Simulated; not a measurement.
# Be₂+ (doublet): PBE, BLYP, r2SCAN, B97M-V, PBE0, B3LYP, wB97M-V, B2PLYP over vertical gaps between states, def2-QZVPP

How well do these functionals follow the top wave-function level for Be₂+ (doublet) over vertical gaps between states?

Computed with an electronic-structure code, Gaussian basis. Level: def2-QZVPP, all electrons in the functionals, frozen cores in the correlation of double hybrids and RPA.

To be run: PBE, BLYP, r2SCAN, B97M-V, PBE0, B3LYP, wB97M-V, B2PLYP, at charge 1, doublet; charge 1, quartet.

## 1. The geometry

The geometry is a PBE0/def2-TZVP stationary point (not a proven minimum).

2 atoms, charge 1, spin multiplicity 2.

Atoms are counted from 1 here; the program's logs count them from 0.

No contacts short enough for the rule that draws bonds.

No dispersion term is added; B97M-V, wB97M-V hold VV10 nonlocal correlation. B3LYP takes the VWN-RPA correlation.

The geometry shown and the zero of energy belong to the point charge 1, doublet. The yardstick, UCCSD(T), and other wave-function levels (R restricted, U unrestricted, valence and pair active spaces) come from earlier runs.

## 2. PBE, charge 1, doublet

File in.yaml:

```yaml
crystal:
  periodic: [false, false, false]
  atoms:
    - {symbol: Be, position_ang: [0.000000, 0.000000, 0.000000]}
    - {symbol: Be, position_ang: [0.000000, 0.000000, 2.227000]}
basis:
  gaussian: {orbitals: "def2-QZVPP.json"}
total_charge: 1
magnetization: {spin_polarized: true, initial_magnetization: 1}
hamiltonian: {xc: {name: PBE}}
output: {orbitals: {seedname: orbitals}}
```

Run with:

```bash
> dft run in.yaml --threads 1 --pin off --events-out ev --progress --plain --max-ram 2393MiB
```

Log:

```text
Functional definition: PBE
  name "PBE"
  cite "Perdew, Burke & Ernzerhof, Phys. Rev. Lett. 77, 3865 (1996) doi:10.1103/PhysRevLett.77.3865"
  parent pbe
  parameter kappa = 0.804
  parameter beta = 0.06672455060314922
  exchange = pbe_x(kappa = kappa, mu = beta*pi^2/3)
  correlation = pbe_c(beta = beta)
328 factors; their error is unknown
mean field evaluation 1: about -789.1055 eV, gradient 6.3e0 eV
mean field evaluation 2: about -789.3736 eV, gradient 4.5e0 eV
mean field evaluation 4: about -789.6422 eV, gradient 4.6e-2 eV
mean field evaluation 8: about -789.6387 eV, gradient 2.0e-3 eV
mean field evaluation 16: about -787.8595 eV, gradient 3.2e0 eV
mean field -789.63872495 eV, -29.0186879056 hartree, gradient 1.1e-5 eV, S^2 0.776207; 0 other end points of the search recorded, 0 dependent functions left out
reference -789.63877365 eV, -29.0186896952 hartree; 4, 3 occupied and 68, 69 virtual orbitals, 328 factors
Total energy: -789.63877365 eV, -29.0186896952 hartree
```

Wall time 0.97 s (1 thread of Arm Neoverse V1, shared host).

From the report: ⟨S²⟩ of the determinant 0.776 (pure doublet: 0.75).

## 3. PBE, charge 1, quartet

in.yaml: that of step 2 with these lines changed.

```diff
@@ -8,3 +8,3 @@
 total_charge: 1
-magnetization: {spin_polarized: true, initial_magnetization: 1}
+magnetization: {spin_polarized: true, initial_magnetization: 3}
 hamiltonian: {xc: {name: PBE}}
```

Same command.

Log:

```text
Functional definition: PBE
  name "PBE"
  cite "Perdew, Burke & Ernzerhof, Phys. Rev. Lett. 77, 3865 (1996) doi:10.1103/PhysRevLett.77.3865"
  parent pbe
  parameter kappa = 0.804
  parameter beta = 0.06672455060314922
  exchange = pbe_x(kappa = kappa, mu = beta*pi^2/3)
  correlation = pbe_c(beta = beta)
328 factors; their error is unknown
mean field evaluation 1: about -786.1299 eV, gradient 2.7e0 eV
mean field evaluation 2: about -786.1972 eV, gradient 9.8e-1 eV
mean field evaluation 4: about -786.2024 eV, gradient 5.9e-2 eV
mean field evaluation 8: about -786.2025 eV, gradient 3.2e-3 eV
mean field evaluation 16: about -786.2057 eV, gradient 7.3e-2 eV
mean field evaluation 32: about -786.2025 eV, gradient 1.4e-6 eV
mean field -786.20245570 eV, -28.8924073397 hartree, gradient 7.4e-6 eV, S^2 3.750003; 7 other end points of the search recorded, 0 dependent functions left out
reference -786.20250984 eV, -28.8924093295 hartree; 5, 2 occupied and 67, 70 virtual orbitals, 328 factors
Total energy: -786.20250984 eV, -28.8924093295 hartree
```

Wall time 3 s (1 thread of Arm Neoverse V1, shared host).

From the report: ⟨S²⟩ of the determinant 3.750 (pure quartet: 3.75).

From charge 1, doublet: +331.5 kJ/mol.

## 4. BLYP, charge 1, doublet

in.yaml: that of step 3 with these lines changed.

```diff
@@ -8,4 +8,3 @@
 total_charge: 1
-magnetization: {spin_polarized: true, initial_magnetization: 3}
-hamiltonian: {xc: {name: PBE}}
-output: {orbitals: {seedname: orbitals}}
+magnetization: {spin_polarized: true, initial_magnetization: 1}
+hamiltonian: {xc: {name: BLYP}}
```

Same command.

Log:

```text
Functional definition: BLYP
  name "BLYP"
  cite "Becke, Phys. Rev. A 38, 3098 (1988) doi:10.1103/PhysRevA.38.3098"
  cite "Lee, Yang & Parr, Phys. Rev. B 37, 785 (1988) doi:10.1103/PhysRevB.37.785"
  parameter beta = 0.0042
  parameter a = 0.04918
  parameter b = 0.132
  parameter c = 0.2533
  parameter d = 0.349
  exchange = b88_x(beta = beta)
  correlation = lyp_c(a = a, b = b, c = c, d = d)
328 factors; their error is unknown
mean field evaluation 1: about -790.7072 eV, gradient 6.5e0 eV
mean field evaluation 2: about -790.9518 eV, gradient 5.0e0 eV
mean field evaluation 4: about -791.2793 eV, gradient 4.5e-2 eV
mean field evaluation 8: about -791.2756 eV, gradient 1.4e-3 eV
mean field evaluation 16: about -789.7577 eV, gradient 2.3e0 eV
mean field -791.27555335 eV, -29.0788402397 hartree, gradient 6.8e-5 eV, S^2 0.772090; 0 other end points of the search recorded, 0 dependent functions left out
reference -791.27583284 eV, -29.0788505109 hartree; 4, 3 occupied and 68, 69 virtual orbitals, 328 factors
Total energy: -791.27583284 eV, -29.0788505109 hartree
```

Wall time 0.96 s (1 thread of Arm Neoverse V1, shared host).

From the report: ⟨S²⟩ of the determinant 0.772 (pure doublet: 0.75).

## 5. BLYP, charge 1, quartet

in.yaml: that of step 4 with these lines changed.

```diff
@@ -8,3 +8,3 @@
 total_charge: 1
-magnetization: {spin_polarized: true, initial_magnetization: 1}
+magnetization: {spin_polarized: true, initial_magnetization: 3}
 hamiltonian: {xc: {name: BLYP}}
```

Same command.

Log:

```text
Functional definition: BLYP
  name "BLYP"
  cite "Becke, Phys. Rev. A 38, 3098 (1988) doi:10.1103/PhysRevA.38.3098"
  cite "Lee, Yang & Parr, Phys. Rev. B 37, 785 (1988) doi:10.1103/PhysRevB.37.785"
  parameter beta = 0.0042
  parameter a = 0.04918
  parameter b = 0.132
  parameter c = 0.2533
  parameter d = 0.349
  exchange = b88_x(beta = beta)
  correlation = lyp_c(a = a, b = b, c = c, d = d)
328 factors; their error is unknown
mean field evaluation 1: about -787.5250 eV, gradient 2.8e0 eV
mean field evaluation 2: about -787.6014 eV, gradient 1.1e0 eV
mean field evaluation 4: about -787.6085 eV, gradient 6.0e-2 eV
mean field evaluation 8: about -787.6086 eV, gradient 4.7e-3 eV
mean field evaluation 16: about -787.5250 eV, gradient 2.8e0 eV
mean field evaluation 32: about -787.6143 eV, gradient 3.8e-2 eV
mean field -787.60857034 eV, -28.9440810998 hartree, gradient 9.2e-6 eV, S^2 3.750006; 6 other end points of the search recorded, 0 dependent functions left out
reference -787.60891667 eV, -28.9440938272 hartree; 5, 2 occupied and 67, 70 virtual orbitals, 328 factors
Total energy: -787.60891667 eV, -28.9440938272 hartree
```

Run time: 4.2 s. Hardware: 1 thread of Arm Neoverse V1, shared host.

From the report: ⟨S²⟩ of the determinant 3.750 (pure quartet: 3.75).

From charge 1, doublet: +353.8 kJ/mol.

## 6. r2SCAN, charge 1, doublet

in.yaml: that of step 5 with these lines changed.

```diff
@@ -8,3 +8,3 @@
 total_charge: 1
-magnetization: {spin_polarized: true, initial_magnetization: 3}
-hamiltonian: {xc: {name: BLYP}}
+magnetization: {spin_polarized: true, initial_magnetization: 1}
+hamiltonian: {xc: {name: r2SCAN}}
```

The command is unchanged.

Log:

```text
Functional definition: r2SCAN
  name "r2SCAN"
  cite "Furness, Kaplan, Ning, Perdew & Sun, J. Phys. Chem. Lett. 11, 8208 (2020) doi:10.1021/acs.jpclett.0c02405"
  cite "Furness, Kaplan, Ning, Perdew & Sun, J. Phys. Chem. Lett. 11, 9248 (2020) doi:10.1021/acs.jpclett.0c03077"
  parent r2scan
  parameter k0 = 0.174
  parameter k1 = 0.065
  parameter a1 = 4.9479
  exchange = r2scan_x(k0 = k0, k1 = k1, a1 = a1)
  correlation = r2scan_c
328 factors; their error is unknown
mean field evaluation 1: about -790.4455 eV, gradient 5.4e0 eV
mean field evaluation 2: about -790.7493 eV, gradient 3.0e0 eV
mean field evaluation 4: about -790.8507 eV, gradient 1.0e-1 eV
mean field evaluation 8: about -790.8483 eV, gradient 6.9e-3 eV
mean field -790.84825847 eV, -29.0631374427 hartree, gradient 1.5e-5 eV, S^2 0.804780; 0 other end points of the search recorded, 0 dependent functions left out
reference -790.84827813 eV, -29.0631381651 hartree; 4, 3 occupied and 68, 69 virtual orbitals, 328 factors
Total energy: -790.84827813 eV, -29.0631381651 hartree
```

Wall time 2.7 s (1 thread of Arm Neoverse V1, shared host).

From the report: ⟨S²⟩ of the determinant 0.805 (pure doublet: 0.75).

## 7. r2SCAN, charge 1, quartet

in.yaml: that of step 6 with these lines changed.

```diff
@@ -8,3 +8,3 @@
 total_charge: 1
-magnetization: {spin_polarized: true, initial_magnetization: 1}
+magnetization: {spin_polarized: true, initial_magnetization: 3}
 hamiltonian: {xc: {name: r2SCAN}}
```

Launched as before.

Log (excerpt; [...] marks lines left out):

```text
Functional definition: r2SCAN
  name "r2SCAN"
  cite "Furness, Kaplan, Ning, Perdew & Sun, J. Phys. Chem. Lett. 11, 8208 (2020) doi:10.1021/acs.jpclett.0c02405"
  cite "Furness, Kaplan, Ning, Perdew & Sun, J. Phys. Chem. Lett. 11, 9248 (2020) doi:10.1021/acs.jpclett.0c03077"
  parent r2scan
[...]
328 factors; their error is unknown
[...]
mean field -787.61040028 eV, -28.9441483489 hartree, gradient 4.1e-7 eV, S^2 3.750026; 8 other end points of the search recorded, 0 dependent functions left out
reference -787.61042071 eV, -28.9441490995 hartree; 5, 2 occupied and 67, 70 virtual orbitals, 328 factors
Total energy: -787.61042071 eV, -28.9441490995 hartree
```

Wall time 9 s (1 thread of Arm Neoverse V1, shared host).

From the report: ⟨S²⟩ of the determinant 3.750 (pure quartet: 3.75).

From charge 1, doublet: +312.4 kJ/mol.

## 8. B97M-V, charge 1, doublet

in.yaml: that of step 7 with these lines changed.

```diff
@@ -8,3 +8,3 @@
 total_charge: 1
-magnetization: {spin_polarized: true, initial_magnetization: 3}
-hamiltonian: {xc: {name: r2SCAN}}
+magnetization: {spin_polarized: true, initial_magnetization: 1}
+hamiltonian: {xc: {name: B97M-V}}
```

Launched as before.

Log (excerpt; [...] marks lines left out):

```text
Functional definition: B97M-V
  name "B97M-V"
  cite "Mardirossian & Head-Gordon, J. Chem. Phys. 142, 074111 (2015) doi:10.1063/1.4907719"
  cite "Becke, J. Chem. Phys. 107, 8554 (1997) doi:10.1063/1.475007"
  cite "Vydrov & Van Voorhis, J. Chem. Phys. 133, 244103 (2010) doi:10.1063/1.3521275"
  # Of w^i u^j: cxij and so on, Table III.
[...]
  gx(w, u) = cx00 + cx01*u + cx02*u^2 + (cx10 + cx11*u)*w
  gss(w, u) = css00 + css02*u^2 + css10*w + (css32*w^3 + css42*w^4)*u^2
  gos(w, u) = cos00 + cos01*u + cos03*u^3 + cos10*w + cos32*w^3*u^2
[...]
      + integral(e_c_pw_mod_opposite_spin*gos(b97_w_opposite, b97_u_opposite)) + vv10(b, c)
328 factors; their error is unknown
[...]
mean field -792.54667448 eV, -29.1255530797 hartree, gradient 1.1e-5 eV, S^2 0.760727; 0 other end points of the search recorded, 0 dependent functions left out
reference -792.54674345 eV, -29.1255556143 hartree; 4, 3 occupied and 68, 69 virtual orbitals, 328 factors
Total energy: -792.54674345 eV, -29.1255556143 hartree
```

Run time: 2.9 s. Hardware: 1 thread of Arm Neoverse V1, shared host.

From the report: ⟨S²⟩ of the determinant 0.761 (pure doublet: 0.75).

## 9. B97M-V, charge 1, quartet

in.yaml: that of step 8 with these lines changed.

```diff
@@ -8,3 +8,3 @@
 total_charge: 1
-magnetization: {spin_polarized: true, initial_magnetization: 1}
+magnetization: {spin_polarized: true, initial_magnetization: 3}
 hamiltonian: {xc: {name: B97M-V}}
```

Same command.

Log (excerpt; [...] marks lines left out):

```text
Functional definition: B97M-V
  name "B97M-V"
  cite "Mardirossian & Head-Gordon, J. Chem. Phys. 142, 074111 (2015) doi:10.1063/1.4907719"
  cite "Becke, J. Chem. Phys. 107, 8554 (1997) doi:10.1063/1.475007"
  cite "Vydrov & Van Voorhis, J. Chem. Phys. 133, 244103 (2010) doi:10.1063/1.3521275"
  # Of w^i u^j: cxij and so on, Table III.
[...]
  gx(w, u) = cx00 + cx01*u + cx02*u^2 + (cx10 + cx11*u)*w
  gss(w, u) = css00 + css02*u^2 + css10*w + (css32*w^3 + css42*w^4)*u^2
  gos(w, u) = cos00 + cos01*u + cos03*u^3 + cos10*w + cos32*w^3*u^2
[...]
      + integral(e_c_pw_mod_opposite_spin*gos(b97_w_opposite, b97_u_opposite)) + vv10(b, c)
328 factors; their error is unknown
[...]
mean field -788.99850127 eV, -28.9951601194 hartree, gradient 2.4e-6 eV, S^2 3.750066; 7 other end points of the search recorded, 0 dependent functions left out
reference -788.99857403 eV, -28.9951627932 hartree; 5, 2 occupied and 67, 70 virtual orbitals, 328 factors
Total energy: -788.99857403 eV, -28.9951627932 hartree
```

Run time: 11 s. Hardware: 1 thread of Arm Neoverse V1, shared host.

From the report: ⟨S²⟩ of the determinant 3.750 (pure quartet: 3.75).

From charge 1, doublet: +342.3 kJ/mol.

## 10. PBE0, charge 1, doublet

in.yaml: that of step 9 with these lines changed.

```diff
@@ -8,3 +8,4 @@
 total_charge: 1
-magnetization: {spin_polarized: true, initial_magnetization: 3}
-hamiltonian: {xc: {name: B97M-V}}
+magnetization: {spin_polarized: true, initial_magnetization: 1}
+hamiltonian: {xc: {name: PBE0}}
+output: {orbitals: {seedname: orbitals}}
```

The command is unchanged.

Log:

```text
Functional definition: PBE0
  name "PBE0"
  cite "Adamo & Barone, J. Chem. Phys. 110, 6158 (1999) doi:10.1063/1.478522"
  cite "Perdew, Burke & Ernzerhof, Phys. Rev. Lett. 77, 3865 (1996) doi:10.1103/PhysRevLett.77.3865"
  parent pbe
  parameter a = 0.25
  parameter kappa = 0.804
  parameter beta = 0.06672455060314922
  exchange = (1 - a)*pbe_x(kappa = kappa, mu = beta*pi^2/3) + a*exact_x
  correlation = pbe_c(beta = beta)
328 factors; their error is unknown
mean field evaluation 1: about -789.7294 eV, gradient 4.3e0 eV
mean field evaluation 2: about -789.9130 eV, gradient 1.4e0 eV
mean field evaluation 4: about -789.9380 eV, gradient 8.2e-2 eV
mean field evaluation 8: about -789.9354 eV, gradient 2.1e-3 eV
mean field -789.93535364 eV, -29.0295888090 hartree, gradient 3.7e-6 eV, S^2 0.794985; 0 other end points of the search recorded, 0 dependent functions left out
reference -789.93539039 eV, -29.0295901594 hartree; 4, 3 occupied and 68, 69 virtual orbitals, 328 factors
Total energy: -789.93539039 eV, -29.0295901594 hartree
```

It took 0.9 s on 1 thread of Arm Neoverse V1, shared host.

From the report: ⟨S²⟩ of the determinant 0.795 (pure doublet: 0.75).

[end of part 1 of 2]
